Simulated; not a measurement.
According to PBE+D3(BJ) (plane waves, PAW), Hf in the hcp (Mg type) structure (P6_3/mmc) relaxes to a = 3.171 Å, c = 5.017 Å. Hf has 12 nearest neighbours from 3.11 Å (anticuboctahedral).

Electronic character: metallic (no gap).

Measured, for comparison: V (Å³/atom) 22.30 [static lattice; 0 K; as given in K. Lejaeghere, V. Van Speybroeck, G. Van Oost et al., Critical reviews in solid state and materials sciences (2013), arXiv:1204.2733] against 21.85. The calculation is for a static lattice.

Symmetry was held in the PBE+D3(BJ) relaxation. No spin polarisation was allowed. The pairwise dispersion correction was not fitted to metals. Axis ratios of metals converge slowly with the k-mesh, so a and c are less sure than the volume. Scalar-relativistic: spin–orbit coupling is off unless named, which matters more the heavier the elements.

Potentials: the later of the program's two PAW sets.
